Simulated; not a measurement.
# The cluster GeS2− (doublet): single points with varied inputs

How do the results and run time of the cluster GeS2− (doublet) respond when the settings are drawn wide?

Computed with an electronic-structure code, Gaussian basis. Level: the settings change from run to run.

1 further run of the same task is left out (set aside as unsound or not needed). Runs told in other sessions of the task aren't counted.

**1. The geometry**

An earlier PBE0-D4 in a triple-zeta def2 set relaxation fixed the geometry.

3 atoms, charge -1, spin multiplicity 2.

Atoms are counted from 1 here; the program's logs count them from 0.

Bond lengths: Ge1–S2 2.106 Å, Ge1–S3 2.106 Å. Angles: S2–Ge1–S3 131.1°.

**2. B3LYP5/aug-cc-pVTZ**

in.yaml

```yaml
crystal:
  periodic: [false, false, false]
  atoms:
    - {symbol: Ge, position_ang: [0.417804, -0.154851, -0.373389]}
    - {symbol: S, position_ang: [-1.240962, 0.789331, -1.263367]}
    - {symbol: S, position_ang: [0.823158, -0.634481, 1.636757]}
basis:
  gaussian: {orbitals: aug-cc-pVTZ}
total_charge: -1
magnetization: {spin_polarized: true, initial_magnetization: 1}
hamiltonian: {xc: {name: B3LYP5}}
scf: {omitted_lower_state_checks: [starts]}
output: {forces: true}
```

Run with:

```bash
dft run in.yaml --threads 4 --pin off --events-out ev --progress --plain --max-ram 3916MiB
```

Output:

```text
Functional definition: B3LYP5
  name "B3LYP5"
  cite "Stephens, Devlin, Chabalowski & Frisch, J. Phys. Chem. 98, 11623 (1994) doi:10.1021/j100096a001"
  cite "Becke, Phys. Rev. A 38, 3098 (1988) doi:10.1103/PhysRevA.38.3098"
  cite "Lee, Yang & Parr, Phys. Rev. B 37, 785 (1988) doi:10.1103/PhysRevB.37.785"
  cite "Vosko, Wilk & Nusair, Can. J. Phys. 58, 1200 (1980) doi:10.1139/p80-159"
  parameter a0 = 0.2
  parameter ax = 0.72
  parameter ac = 0.81
  exchange = (1 - a0 - ax)*slater_x + ax*b88_x + a0*exact_x
  correlation = (1 - ac)*vwn5_c + ac*lyp_c
these checks for a lower state are left out or cut short: starts
1184 factors; their error is unknown
mean field evaluation 1: about -78188.3590 eV, gradient 1.5e1 eV
mean field evaluation 2: about -78186.2538 eV, gradient 2.5e1 eV
mean field evaluation 4: about -78189.1567 eV, gradient 7.5e-1 eV
mean field evaluation 8: about -78189.4232 eV, gradient 2.8e-1 eV
mean field evaluation 16: about -78189.4233 eV, gradient 3.7e-4 eV
mean field -78189.42331538 eV, -2873.4083081456 hartree, gradient 3.9e-5 eV, S^2 0.755521; 0 other end points of the search recorded, 0 dependent functions left out
the calculation of the forces begins
reference -78189.42351627 eV, -2873.4083155280 hartree; 33, 32 occupied and 126, 127 virtual orbitals, 1184 factors
Total energy: -78189.42351627 eV, -2873.4083155280 hartree
Atom 0 at     0.417804    -0.154851    -0.373389 Å, force     0.288406    -0.106892    -0.257747 eV/Å
Atom 1 at    -1.240962     0.789331    -1.263367 Å, force    -0.392477     0.224703    -0.219956 eV/Å
Atom 2 at     0.823158    -0.634481     1.636757 Å, force     0.104071    -0.117812     0.477703 eV/Å
Dipole moment:     0.241454    -0.089490    -0.215786 e Å
Checks for a lower state left out: starts
```

Run time: 5.5 s. Hardware: 4 threads of Arm Neoverse V1, shared host; peak memory 0.56 GiB.

Largest force 0.503 eV/Å, ⟨S²⟩ 0.756.

**3. wPBEh/6-31G**

This run has atoms shaken by 0.08 Å.

in.yaml

```yaml
crystal:
  periodic: [false, false, false]
  atoms:
    - {symbol: Ge, position_ang: [0.522182, -0.140408, -0.464742]}
    - {symbol: S, position_ang: [-1.271406, 0.731821, -1.258996]}
    - {symbol: S, position_ang: [0.818810, -0.819184, 1.669149]}
basis:
  gaussian: {orbitals: 6-31G}
total_charge: -1
magnetization: {spin_polarized: true, initial_magnetization: 1}
hamiltonian: {xc: {name: wPBEh}}
scf: {omitted_lower_state_checks: [starts]}
```

Launched as before.

Output:

```text
Functional definition: wPBEh
  name "wPBEh"
  cite "Heyd, Scuseria & Ernzerhof, J. Chem. Phys. 118, 8207 (2003) doi:10.1063/1.1564060"
  cite "Krukau, Vydrov, Izmaylov & Scuseria, J. Chem. Phys. 125, 224106 (2006) doi:10.1063/1.2404663"
  cite "Heyd & Scuseria, J. Chem. Phys. 120, 7274 (2004) doi:10.1063/1.1668634"
  cite "Ernzerhof & Perdew, J. Chem. Phys. 109, 3313 (1998) doi:10.1063/1.476928"
  cite "Perdew, Burke & Ernzerhof, Phys. Rev. Lett. 77, 3865 (1996) doi:10.1103/PhysRevLett.77.3865"
  parent pbe
  parameter a = 0.25
  parameter omega = 0.11/bohr
  exchange = wpbe_x - a*pbe_x_sr(omega) + a*exact_x_sr(omega)
  correlation = pbe_c
these checks for a lower state are left out or cut short: starts
532 factors; integrals over basis functions are off by at most 3.4e-4 eV
54 factors; integrals over basis functions are off by at most 3.7e-7 eV
mean field evaluation 1: about -78165.5837 eV, gradient 1.3e1 eV
mean field evaluation 2: about -78160.3923 eV, gradient 3.1e1 eV
mean field evaluation 4: about -78166.5855 eV, gradient 2.9e0 eV
mean field evaluation 8: about -78166.6593 eV, gradient 1.6e-2 eV
mean field evaluation 16: about -78166.6594 eV, gradient 8.0e-5 eV
mean field -78166.65935786 eV, -2872.5717481368 hartree, gradient 2.0e-5 eV, S^2 0.755794; 0 other end points of the search recorded, 0 dependent functions left out
reference -78166.65938758 eV, -2872.5717492289 hartree; 33, 32 occupied and 22, 23 virtual orbitals, 532 factors
Total energy: -78166.65938758 eV, -2872.5717492289 hartree
Checks for a lower state left out: starts
```

It took 1 s on 4 threads of Arm Neoverse V1, shared host.

⟨S²⟩ 0.756.

**4. wB97X/def2-mTZVPP**

This run has atoms shaken by 0.03 Å.

in.yaml

```yaml
crystal:
  periodic: [false, false, false]
  atoms:
    - {symbol: Ge, position_ang: [0.437148, -0.193242, -0.445972]}
    - {symbol: S, position_ang: [-1.218330, 0.813367, -1.353806]}
    - {symbol: S, position_ang: [0.807962, -0.628197, 1.606308]}
basis:
  gaussian: {orbitals: def2-mTZVPP}
total_charge: -1
magnetization: {spin_polarized: true, initial_magnetization: 1}
hamiltonian: {xc: {name: wB97X}}
scf: {omitted_lower_state_checks: [starts]}
```

Same command.

Output:

```text
Functional definition: wB97X
  name "wB97X"
  cite "Chai & Head-Gordon, J. Chem. Phys. 128, 084106 (2008) doi:10.1063/1.2834918"
  cite "Becke, J. Chem. Phys. 107, 8554 (1997) doi:10.1063/1.475007"
  parameter omega = 0.3/bohr
  parameter cx = 0.157706
  parameter cx1 = 0.726479
  parameter cx2 = 1.04760
  parameter cx3 = -5.70635
  parameter cx4 = 13.2794
  parameter css1 = -4.33879
  parameter css2 = 18.2308
  parameter css3 = -31.7430
  parameter css4 = 17.2901
  parameter cos1 = 2.37031
  parameter cos2 = -11.3995
  parameter cos3 = 6.58405
  parameter cos4 = -3.78132
  # The coefficients of nought are those of the uniform gas.
  exchange = spin_sum(e_x_unif_sr(omega)*poly(b97_u_x, 1 - cx, cx1, cx2, cx3, cx4)) + cx*exact_x_sr(omega)
      + exact_x_lr(omega)
  correlation = spin_sum(e_c_pw_same_spin*poly(b97_u_same, 1, css1, css2, css3, css4))
      + integral(e_c_pw_opposite_spin*poly(b97_u_opposite, 1, cos1, cos2, cos3, cos4))
these checks for a lower state are left out or cut short: starts
820 factors; integrals over basis functions are off by at most 4.5e-4 eV
213 factors; integrals over basis functions are off by at most 1.4e-5 eV
mean field evaluation 1: about -78191.0904 eV, gradient 2.0e1 eV
mean field evaluation 2: about -78190.9574 eV, gradient 2.5e1 eV
mean field evaluation 4: about -78193.0135 eV, gradient 6.7e-1 eV
mean field evaluation 8: about -78193.0205 eV, gradient 4.0e-2 eV
mean field evaluation 16: about -78193.0206 eV, gradient 3.6e-4 eV
mean field -78193.02056340 eV, -2873.5405045718 hartree, gradient 7.0e-5 eV, S^2 0.761892; 0 other end points of the search recorded, 0 dependent functions left out
reference -78193.02054214 eV, -2873.5405037908 hartree; 33, 32 occupied and 57, 58 virtual orbitals, 820 factors
Total energy: -78193.02054214 eV, -2873.5405037908 hartree
Checks for a lower state left out: starts
```

It took 3.5 s on 4 threads of Arm Neoverse V1, shared host.

⟨S²⟩ 0.762.

**5. B2GP-PLYP/ANO-RCC-VTZP**

Set apart from the defaults: atoms shaken by 0.08 Å.

in.yaml

```yaml
crystal:
  periodic: [false, false, false]
  atoms:
    - {symbol: Ge, position_ang: [0.394539, -0.267450, -0.266393]}
    - {symbol: S, position_ang: [-1.283772, 0.724185, -1.194234]}
    - {symbol: S, position_ang: [0.752611, -0.763259, 1.654056]}
basis:
  gaussian: {orbitals: ANO-RCC-VTZP}
total_charge: -1
magnetization: {spin_polarized: true, initial_magnetization: 1}
hamiltonian: {xc: {name: B2GP-PLYP}}
scf: {omitted_lower_state_checks: [starts]}
output: {forces: true}
```

Launched as before.

Output:

```text
Functional definition: B2GP-PLYP
  name "B2GP-PLYP"
  cite "Karton, Tarnopolsky, Lamère, Schatz & Martin, J. Phys. Chem. A 112, 12868 (2008) doi:10.1021/jp801805p"
  cite "Becke, Phys. Rev. A 38, 3098 (1988) doi:10.1103/PhysRevA.38.3098"
  cite "Lee, Yang & Parr, Phys. Rev. B 37, 785 (1988) doi:10.1103/PhysRevB.37.785"
  parameter a = 0.65
  parameter c = 0.36
  exchange = (1 - a)*b88_x + a*exact_x
  correlation = (1 - c)*lyp_c + c*(mp2_os + mp2_ss)
these checks for a lower state are left out or cut short: starts
730 factors; integrals over basis functions are off by at most 7.6e-4 eV
mean field evaluation 1: about -78813.8317 eV, gradient 1.5e1 eV
mean field evaluation 2: about -78813.8905 eV, gradient 1.5e1 eV
mean field evaluation 4: about -78815.2023 eV, gradient 1.7e0 eV
mean field evaluation 8: about -78815.2390 eV, gradient 1.6e-1 eV
mean field evaluation 16: about -78815.2396 eV, gradient 2.5e-3 eV
mean field -78815.23959948 eV, -2896.4066323928 hartree, gradient 7.6e-6 eV, S^2 0.767989; 0 other end points of the search recorded, 0 dependent functions left out
19 core orbitals not correlated: weight in the atoms' cores, before any rotation towards them, 1.000 or more for the frozen orbitals, at most 0.000 for the correlated occupied ones
reference -78815.23969797 eV, -2896.4066360120 hartree; 14, 13 occupied and 78, 79 virtual orbitals, 730 factors
second order -25.78458477 eV of doubles, -0.00000000 eV of singles
the calculation of the forces begins
mean field evaluation 32: about -78815.1527 eV, gradient 4.2e-1 eV
Total energy: -78824.52214848 eV, -2896.7477597766 hartree
Relativity: scalar
Atom 0 at     0.394539    -0.267450    -0.266393 Å, force    -0.813481     0.771097    -2.209838 eV/Å
Atom 1 at    -1.283772     0.724185    -1.194234 Å, force     0.426974    -0.249402     0.218613 eV/Å
Atom 2 at     0.752611    -0.763259     1.654056 Å, force     0.386507    -0.521695     1.991226 eV/Å
Dipole moment:     0.378935    -0.170635    -0.113262 e Å
Checks for a lower state left out: starts
```

Wall time 13 s (4 threads of Arm Neoverse V1, shared host).

Largest force 2.478 eV/Å, ⟨S²⟩ 0.768.

**6. All runs side by side**

| level | charge | multiplicity | geometry | functions | energy (eV) | time |
| --- | --- | --- | --- | --- | --- | --- |
| B3LYP5/aug-cc-pVTZ | -1 | 2 | relaxed | 159 | -78189.424 | 5.5 s |
| wPBEh/6-31G | -1 | 2 | shaken | 55 | -78166.659 | 1 s |
| wB97X/def2-mTZVPP | -1 | 2 | shaken | 90 | -78193.021 | 3.5 s |
| B2GP-PLYP/ANO-RCC-VTZP | -1 | 2 | shaken | 111 | -78824.522 | 13 s |

**7. Summary of results**

| quantity | value |
| --- | --- |
| runs | 4 |
| quickest | wPBEh/6-31G, 1 s |
| slowest | B2GP-PLYP/ANO-RCC-VTZP, 13 s |

What this shows: The runs differ in state or geometry as well as level, so their energies can't be set against each other. B2GP-PLYP/ANO-RCC-VTZP took 13 times as long as wPBEh/6-31G. The jobs differ in tasks and options as well as level. At the PBE0-D4/def2-TZVPD geometry and in the same state, the sound runs without point charges leave forces up to 0.50 eV/Å (B3LYP5/aug-cc-pVTZ), against 2.5 eV/Å where the atoms were moved.
